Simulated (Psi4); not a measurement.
# CS (carbon monosulfide), step by step

We compute a structure relaxation (B3LYP/def2-TZVP), then the harmonic vibrations, then the energy (MP2/def2-TZVPP), then the excited states (TDA-B3LYP/def2-TZVP) of CS (carbon monosulfide). 

Program for the calculation: Psi4 1.11.

**Experimental background.**

NIST CCCBDB quotes, for the gas: dipole moment 1.98 D.

From Huber and Herzberg, Constants of Diatomic Molecules, for the gas: bond length 1.53494 Å; harmonic wavenumber 1285.08 cm⁻¹.

The results are compared with them further down.

## 1. Starting point

CS: 2 atoms, total charge 0, spin state singlet. As SMILES, `[C-]#[S+]`. The bond length is the measured one. The run starts from this shape.

Bond lengths: C1–S2 1.535 Å.

## 2. A structure relaxation at B3LYP/def2-TZVP (density fitting) (run 1)

cs.inp reads:

```
memory 1600 MB

molecule {
  0 1
  C      0.000000     0.000000     0.000000
  S      0.000000     0.000000     1.534941
  symmetry c1
}

set geom_maxiter 60

E, wfn = optimize('b3lyp/def2-TZVP', return_wfn=True)
print_variables()
```

The run is started by

```bash
$ psi4 -i cs.inp -o cs.out -n 1
```

cs.out:

```text
Psi4 1.11 release

gradient() will perform analytic gradient computation.

   => Loading Basis Set <=

    Name: DEF2-TZVP
    Role: ORBITAL
    Keyword: BASIS

         ---------------------------------------------------------
                                   SCF
                              RKS Reference
                        1 Threads,   1525 MiB Core
         ---------------------------------------------------------

  ==> Geometry <==

    Molecular point group: c1
    Full point group: C_inf_v

    Geometry (in Angstrom), charge = 0, multiplicity = 1:

       Center              X                  Y                   Z               Mass
    ------------   -----------------  -----------------  -----------------  -----------------
         C            0.000000000000     0.000000000000    -1.116054840944    12.000000000000
         S            0.000000000000     0.000000000000     0.418886159056    31.972071174400

  Running in c1 symmetry.

  Rotational constants: A = ************  B =      0.82005  C =      0.82005 [cm^-1]
  Rotational constants: A = ************  B =  24584.35004  C =  24584.35004 [MHz]
  Nuclear repulsion =   33.096394079199136

  Charge       = 0
  Multiplicity = 1
  Electrons    = 22
  Nalpha       = 11
  Nbeta        = 11

  ==> Algorithm <==

  SCF Algorithm Type is DF.
  DIIS enabled.
  MOM disabled.
  Fractional occupation disabled.
  Guess Type is SAD.
  Energy threshold   = 1.00e-08
  Density threshold  = 1.00e-08
  Integral threshold = 1.00e-12

  ==> Primary Basis <==

  Basis Set: DEF2-TZVP
    Blend: DEF2-TZVP
    Number of shells: 24
    Number of basis functions: 68
    Number of Cartesian functions: 78
    Spherical Harmonics?: true
    Max angular momentum: 3

  ==> DFT Potential <==

   => LibXC <=

    Version 7.1.2

   => Composite Functional: B3LYP <=

    B3LYP Hyb-GGA Exchange-Correlation Functional

    Deriv               =              1
    GGA                 =           TRUE
    Meta                =          FALSE

    Exchange Hybrid     =           TRUE
    MP2 Hybrid          =          FALSE

   => Exchange Functionals <=

    0.0800   Slater exchange
    0.7200         Becke 88

   => Exact (HF) Exchange <=

    0.2000               HF

   => Correlation Functionals <=

    0.1900   Vosko, Wilk & Nusair (VWN5_RPA)
    0.8100   Lee, Yang & Parr

   => LibXC Density Thresholds  <==

    XC_HYB_GGA_XC_B3LYP:  1.00E-15

   => Molecular Quadrature <=

    Radial Scheme          =       TREUTLER
    Pruning Scheme         =           NONE
    Nuclear Scheme         =       TREUTLER

    Blocking Scheme        =         OCTREE
    BS radius alpha        =              1
    Pruning alpha          =              1
    Radial Points          =             75
    Spherical Points       =            302
    Total Points           =          42437
    Total Blocks           =            384
    Max Points             =            256
    Max Functions          =             67
    Weights Tolerance      =       1.00E-15

   => Loading Basis Set <=

    Name: (DEF2-TZVP AUX)
    Role: JKFIT
    Keyword: DF_BASIS_SCF

  ==> Integral Setup <==

  DFHelper Memory: AOs need 0.008 GiB; user supplied 1.042 GiB.
  SCF_SUBTYPE=INCORE selected. In-core MEM_DF algorithm will be used.
  Using in-core AOs.

  ==> MemDFJK: Density-Fitted J/K Matrices <==

    J tasked:                   Yes
    K tasked:                   Yes
    wK tasked:                   No
    Memory [MiB]:              1066
    Algorithm:                 Core
    Schwarz Cutoff:           1E-12
    Mask sparsity (%):       0.2163
    Fitting Condition:        1E-10

   => Auxiliary Basis Set <=

  Basis Set: (DEF2-TZVP AUX)
    Blend: DEF2-UNIVERSAL-JKFIT
    Number of shells: 63
    Number of basis functions: 203
    Number of Cartesian functions: 244
    Spherical Harmonics?: true
    Max angular momentum: 4

  Cached 100.0% of DFT collocation blocks in 0.076 [GiB].

  Minimum eigenvalue in the overlap matrix is 1.1602179310E-03.
  Reciprocal condition number of the overlap matrix is 2.6534403708E-04.
    Using symmetric orthogonalization.

  ==> Pre-Iterations <==

  SCF Guess: Superposition of Atomic Densities via on-the-fly atomic UHF (no occupation information).

   -------------------------
    Irrep   Nso     Nmo
   -------------------------
     A         68      68
   -------------------------
    Total      68      68
   -------------------------

  ==> Iterations <==

                           Total Energy        Delta E     RMS |[F,P]|

   @DF-RKS iter SAD:  -435.88109158272744   -4.35881e+02   0.00000e+00
   @DF-RKS iter   1:  -436.07262329464760   -1.91532e-01   9.04543e-03 ADIIS/DIIS
   @DF-RKS iter   2:  -435.53132835219742    5.41295e-01   1.46936e-02 ADIIS/DIIS
   @DF-RKS iter   3:  -436.24278325452661   -7.11455e-01   2.66146e-03 ADIIS/DIIS
   @DF-RKS iter   4:  -436.25626986221135   -1.34866e-02   6.81161e-04 ADIIS/DIIS
   @DF-RKS iter   5:  -436.25710496644911   -8.35104e-04   1.56187e-04 ADIIS/DIIS
   @DF-RKS iter   6:  -436.25715540535595   -5.04389e-05   4.07674e-05 DIIS
   @DF-RKS iter   7:  -436.25715988957694   -4.48422e-06   6.40415e-06 DIIS
   @DF-RKS iter   8:  -436.25715999321102   -1.03634e-07   3.26094e-07 DIIS
   @DF-RKS iter   9:  -436.25715999349887   -2.87855e-10   1.36308e-08 DIIS
   @DF-RKS iter  10:  -436.25715999349967   -7.95808e-13   5.04638e-09 DIIS
  Energy and wave function converged.

  ==> Post-Iterations <==

   Electrons on quadrature grid:
      Ntotal   =   21.9999993511 ; deviation = -6.489e-07

    Orbital Energies [Eh]
    ---------------------

    Doubly Occupied:

[... 19 lines left out ...]
  @DF-RKS Final Energy:  -436.25715999349967
[... 4 lines left out ...]
    One-Electron Energy =                -666.0472021065638728
[... 1 line left out ...]
    DFT Exchange-Correlation Energy =     -24.9823283640259959
[... 1 line left out ...]
    VV10 Nonlocal Energy =                  0.0000000000000000
[... 15 lines left out ...]
 Dipole X            :         -0.0000000            0.0000000           -0.0000000
[... 1 line left out ...]
 Dipole Z            :          0.7488669            0.0110540            0.7599209
[... 104 lines left out ...]
	                                 ==> Convergence Check <==
[... 6 lines left out ...]
	   Step    Total Energy     Delta E     Max Force     RMS Force      Max Disp      RMS Disp   ~
[... 73 lines left out ...]
    Weights Tolerance      =       1.00E-15
[... 41 lines left out ...]
   @DF-RKS iter   0:  -436.25741679536645   -4.36257e+02   1.32977e-04
[... 1 line left out ...]
   @DF-RKS iter   2:  -436.25715490724241    1.13575e-05   7.21018e-05 DIIS
[... 1 line left out ...]
   @DF-RKS iter   4:  -436.25716856704241   -1.10627e-07   1.59432e-06 DIIS
[... 1 line left out ...]
   @DF-RKS iter   6:  -436.25716857340336   -3.98472e-11   1.24349e-08 DIIS
[... 1 line left out ...]
  Energy and wave function converged.
[... 12 lines left out ...]
  @DF-RKS Final Energy:  -436.25716857340387
[... 4 lines left out ...]
    One-Electron Energy =                -666.1544875562778998
[... 1 line left out ...]
    DFT Exchange-Correlation Energy =     -24.9836758863860879
[... 1 line left out ...]
    VV10 Nonlocal Energy =                  0.0000000000000000
[... 15 lines left out ...]
 Dipole X            :         -0.0000000            0.0000000           -0.0000000
[... 1 line left out ...]
 Dipole Z            :          0.7530095            0.0110359            0.7640454
[... 73 lines left out ...]
	                                 ==> Convergence Check <==
[... 6 lines left out ...]
	   Step    Total Energy     Delta E     Max Force     RMS Force      Max Disp      RMS Disp
[... 62 lines left out ...]
    Weights Tolerance      =       1.00E-15
[... 21 lines left out ...]
   @DF-RKS iter   0:  -436.25720990121170   -4.36257e+02   2.37222e-05
[... 1 line left out ...]
   @DF-RKS iter   2:  -436.25716834055294    3.60090e-07   1.28393e-05 DIIS
[... 1 line left out ...]
   @DF-RKS iter   4:  -436.25716877348873   -3.47268e-09   2.84094e-07 DIIS
[... 1 line left out ...]
   @DF-RKS iter   6:  -436.25716877369064   -1.30740e-12   2.20181e-09 DIIS
[... 25 lines left out ...]
    Final Occupation by Irrep:
[... 5 lines left out ...]
  @DF-RKS Final Energy:  -436.25716877369064

   => Energetics <=

    Nuclear Repulsion Energy =             33.1601865347764075
    One-Electron Energy =                -666.1735970847327053
    Two-Electron Energy =                 221.7401578118470695
    DFT Exchange-Correlation Energy =     -24.9839160355813910
    Empirical Dispersion Energy =           0.0000000000000000
    VV10 Nonlocal Energy =                  0.0000000000000000
    Total Energy =                       -436.2571687736906370

Computation Completed

Properties will be evaluated at   0.000000,   0.000000,   0.000000 [a0]

Properties computed using the SCF density matrix

 Multipole Moments:

 ------------------------------------------------------------------------------------
     Multipole            Electronic (a.u.)      Nuclear  (a.u.)        Total (a.u.)
 ------------------------------------------------------------------------------------

 L = 1.  Multiply by 2.5417464519 to convert [e a0] to [Debye]
 Dipole X            :          0.0000000            0.0000000            0.0000000
 Dipole Y            :         -0.0000000            0.0000000           -0.0000000
 Dipole Z            :          0.7537461            0.0110327            0.7647788
 Magnitude           :                                                    0.7647788

 ------------------------------------------------------------------------------------

	total time  =          1 seconds =       0.02 minutes

         ------------------------------------------------------------
                                   SCF GRAD
         ------------------------------------------------------------

  ==> Geometry <==

    Molecular point group: c1
    Full point group: C_inf_v

    Geometry (in Angstrom), charge = 0, multiplicity = 1:

       Center              X                  Y                   Z               Mass
    ------------   -----------------  -----------------  -----------------  -----------------
         C            0.000000000000     0.000000000000    -1.113907812042    12.000000000000
         S            0.000000000000     0.000000000000     0.418080319902    31.972071174400

  Nuclear repulsion =   33.160186534776408

   => Molecular Quadrature <=

    Radial Scheme          =       TREUTLER
    Pruning Scheme         =           NONE
    Nuclear Scheme         =       TREUTLER

    Blocking Scheme        =         OCTREE
    BS radius alpha        =              1
    Pruning alpha          =              1
    Radial Points          =             75
    Spherical Points       =            302
    Total Points           =          42437
    Total Blocks           =            386
    Max Points             =            256
    Max Functions          =             67
    Weights Tolerance      =       1.00E-15

  -Total Gradient:
     Atom            X                  Y                   Z
    ------   -----------------  -----------------  -----------------
       1        0.000000000000    -0.000000000000     0.000011095333
       2       -0.000000000000     0.000000000000     0.000003343794

	total time  =          0 seconds =       0.00 minutes

    			-----------------------------------------

    			 OPTKING 3.0: for geometry optimizations

    			        with contributions from

    			-----------------------------------------

	                            ===> Fragment 1 <==

	 Z (Atomic Numbers)          Masses                          Geom
	       6.000000            12.000000          0.00000000  0.00000000 -2.10498069
	      16.000000            31.972071          0.00000000  0.00000000  0.79005730

	 - Coordinate -           - BOHR/RAD -       - ANG/DEG -
	 R(1,2)           =         2.895038           1.531988

	        --- Internal Coordinate Step in ANG or DEG, aJ/ANG or AJ/DEG ---
	-------------------------------------------------------------------------------
	           Coordinate      Previous         Force          Change          New
	           ----------      --------        ------          ------        ------
	               R(1,2)       1.53199        0.00003        0.00000       1.53199
	-------------------------------------------------------------------------------

	                                 ==> Convergence Check <==

	Measures of convergence in internal coordinates in au.

	Criteria marked as inactive (o), active & met (*), and active & unmet ( ).

	----------------------------------------------------------------------------------------------
	   Step    Total Energy     Delta E     Max Force     RMS Force      Max Disp      RMS Disp
	----------------------------------------------------------------------------------------------
	  Convergence Criteria     1.00e-06 *    3.00e-04 *             o    1.20e-03 *             o
	----------------------------------------------------------------------------------------------
	     3    -436.25716877   -2.00e-07 *    3.88e-06 *    3.88e-06 o    6.89e-06 *    6.89e-06 o  ~
	----------------------------------------------------------------------------------------------

Next Geometry in Ang
	Fragment 1 (Ang)

	    C   0.0000000000   0.0000000000  -1.1139096349
	    S   0.0000000000   0.0000000000   0.4180821427

    Final optimized geometry and variables:
    Molecular point group: c1
    Full point group: C_inf_v

    Geometry (in Angstrom), charge = 0, multiplicity = 1:

    C            0.000000000000     0.000000000000    -1.113907812042
    S            0.000000000000     0.000000000000     0.418080319902

  Variable Map:
  ----------------------------------------------------------------------------
  "CURRENT ENERGY"              =>    -436.257168773691
  "CURRENT REFERENCE ENERGY"    =>    -436.257168773691
  "DD SOLVATION ENERGY"         =>       0.000000000000
  "DFT FUNCTIONAL TOTAL ENERGY" =>    -436.257168773691
  "DFT TOTAL ENERGY"            =>    -436.257168773691
  "DFT VV10 ENERGY"             =>       0.000000000000
  "DFT XC ENERGY"               =>     -24.983916035581
  "GRID ELECTRONS ALPHA"        =>      10.999999668178
  "GRID ELECTRONS BETA"         =>      10.999999668178
  "GRID ELECTRONS TOTAL"        =>      21.999999336355
  "NUCLEAR REPULSION ENERGY"    =>      33.160186534776
  "ONE-ELECTRON ENERGY"         =>    -666.173597084733
  "OPTIMIZATION ITERATIONS"     =>       3.000000000000
  "PCM POLARIZATION ENERGY"     =>       0.000000000000
  "PE ENERGY"                   =>       0.000000000000
  "SCF ITERATION ENERGY"        =>    -436.257168773691
  "SCF ITERATIONS"              =>       6.000000000000
  "SCF TOTAL ENERGY"            =>    -436.257168773691
  "TWO-ELECTRON ENERGY"         =>     221.740157811847
  "XC GRID RADIAL POINTS"       =>      75.000000000000
  "XC GRID SPHERICAL POINTS"    =>     302.000000000000
  "XC GRID TOTAL POINTS"        =>   42437.000000000000

  Array Variable Map:
  ----------------------------------------------------------------------------
  "CURRENT DIPOLE"              =>       0.000000000000 ... 0.764778801523 1 by 3
  "CURRENT GRADIENT"            =>       0.000000000000 ... 0.000003343794 2 by 3
  "DFT TOTAL GRADIENT"          =>       0.000000000000 ... 0.000003343794 2 by 3
  "SCF DIPOLE"                  =>       0.000000000000 ... 0.764778801523 1 by 3
  "SCF TOTAL ENERGIES"          =>    -436.257209901212 ... -436.257168773691 1 by 7
  "SCF TOTAL GRADIENT"          =>       0.000000000000 ... 0.000003343794 2 by 3

    Psi4 run time: 0:00:02.75

[set-up sections that repeat, and orbital energies of the middle runs, are left out above]
```

Standard output:

```text
Optimizer: Optimization complete!
```

Wall time 3.3 s (1 thread of AMD EPYC 9R45 (Zen 5), shared host); peak memory 0.32 GiB.

Steps, from the record of the run:

```
step  energy from the first frame kept (eV)  largest force (eV/Å)
   0                                 0.0000                0.1616
   1                                -0.0002                0.0247
   2                                -0.0002                0.0006
```

After the run. Bond lengths: C1–S2 1.532 Å.

## 3. The harmonic vibrations at B3LYP/def2-TZVP (density fitting) (run 2)

input.dat reads:

```
memory 1600 mb

molecule molecule1 {
  0 1
  C
  S 1 r2

  r2 = 1.531988
  symmetry c1
}

set {
  reference rks
  t 400.0
  rotational_symmetry_number 1
}

result, w = frequency("b3lyp/def2-TZVP", return_wfn=True)
```

The run is started by

```bash
$ psi4 -i input.dat -o output.dat -n 1
```

output.dat (excerpt; [...] marks lines left out):

```text
[...]
  Running in c1 symmetry.
[...]
  Nuclear repulsion =   33.160189390726302
[...]
  Multiplicity = 1
[...]
  Nalpha       = 11
  Nbeta        = 11
[...]
    Number of basis functions: 68
[...]
   @DF-RKS iter   1:  -436.07078536565695   -1.86052e-01   9.08895e-03 ADIIS/DIIS
[...]
   @DF-RKS iter  10:  -436.25716795905100   -5.68434e-14   4.92126e-09 DIIS
[...]
  @DF-RKS Final Energy:  -436.25716795905100
   => Energetics <=
    Nuclear Repulsion Energy =             33.1795892791380425
    One-Electron Energy =                -666.2120367005851449
    Two-Electron Energy =                 221.7596790705106571
    DFT Exchange-Correlation Energy =     -24.9843996081144759
    Empirical Dispersion Energy =           0.0000000000000000
    VV10 Nonlocal Energy =                  0.0000000000000000
    Total Energy =                       -436.2571679590510030
[...]
 Multipole Moments:
 ------------------------------------------------------------------------------------
     Multipole            Electronic (a.u.)      Nuclear  (a.u.)        Total (a.u.)
 ------------------------------------------------------------------------------------
 L = 1.  Multiply by 2.5417464519 to convert [e a0] to [Debye]
 Dipole X            :         -0.0000000            0.0000000           -0.0000000
 Dipole Y            :         -0.0000000            0.0000000           -0.0000000
 Dipole Z            :          0.7552266            0.0110262            0.7662529
 Magnitude           :                                                    0.7662529
[...]
  -Total Gradient:
     Atom            X                  Y                   Z
    ------   -----------------  -----------------  -----------------
       1       -0.000000000000     0.000000000000     0.000973697303
       2       -0.000000000000     0.000000000000    -0.000959195815
[...]
  ==> Harmonic Vibrational Analysis <==
[...]
  Freq [cm^-1]                1310.6386
[...]
  IR activ [km/mol]            84.6986
[...]
  Total E_0, Enthalpy at 0 [K]                                                         -436.25418292 [Eh]
[...]
  Total H, Enthalpy at  400.00 [K]                                                     -436.24969536 [Eh]
[...]
  Total G, Gibbs energy at  400.00 [K]                                                 -436.28309000 [Eh]
[...]
```

It took 8.7 s on 1 thread of AMD EPYC 9R45 (Zen 5), shared host; peak memory 0.32 GiB.

## 4. A single-point energy at MP2/def2-TZVPP (density fitting, density fitting for correlation) (run 3)

calc.inp reads:

```
memory 1600 mb

molecule molecule1 {
  0 1
  C      0.000000     0.000000     0.002147
  S      0.000000     0.000000     1.534135
  units angstrom
}

set basis def2-TZVPP
set num_frozen_docc 6

energy('mp2')
```

The run is started by

```bash
$ psi4 calc.inp calc.out -n 1
```

calc.out (excerpt; [...] marks lines left out):

```text
[...]
  Running in c2v symmetry.
[...]
  Nuclear repulsion =   33.160189390726302
[...]
  Multiplicity = 1
[...]
  Nalpha       = 11
  Nbeta        = 11
[...]
    Number of basis functions: 73
[...]
   @DF-RHF iter   1:  -435.32871950526015   -6.45190e-01   5.17329e-03 DIIS/ADIIS
[...]
   @DF-RHF iter  10:  -435.34940370785932   -2.54090e-11   8.34051e-09 DIIS
[...]
    Orbital Energies [Eh]
    ---------------------
    Doubly Occupied:
       1A1   -91.998643     2A1   -11.353216     3A1    -9.007485
       4A1    -6.687852     1B2    -6.686790     1B1    -6.686790
       5A1    -1.101558     6A1    -0.691993     7A1    -0.469947
       2B2    -0.463310     2B1    -0.463310
[...]
  @DF-RHF Final Energy:  -435.34940370785932
   => Energetics <=
    Nuclear Repulsion Energy =             33.1601893907263019
    One-Electron Energy =                -665.7974020722870137
    Two-Electron Energy =                 197.2878089737014591
    Total Energy =                       -435.3494037078593237
[...]
 Multipole Moments:
 ------------------------------------------------------------------------------------
     Multipole            Electronic (a.u.)      Nuclear  (a.u.)        Total (a.u.)
 ------------------------------------------------------------------------------------
 L = 1.  Multiply by 2.5417464519 to convert [e a0] to [Debye]
 Dipole X            :          0.0000000            0.0000000            0.0000000
 Dipole Y            :          0.0000000            0.0000000            0.0000000
 Dipole Z            :          0.6239531            0.0110327            0.6349858
 Magnitude           :                                                    0.6349858
[...]
```

It took 0.92 s on 1 thread of AMD EPYC 9R45 (Zen 5), shared host; peak memory 0.2 GiB.

(Part 1 of 2 ends here.)
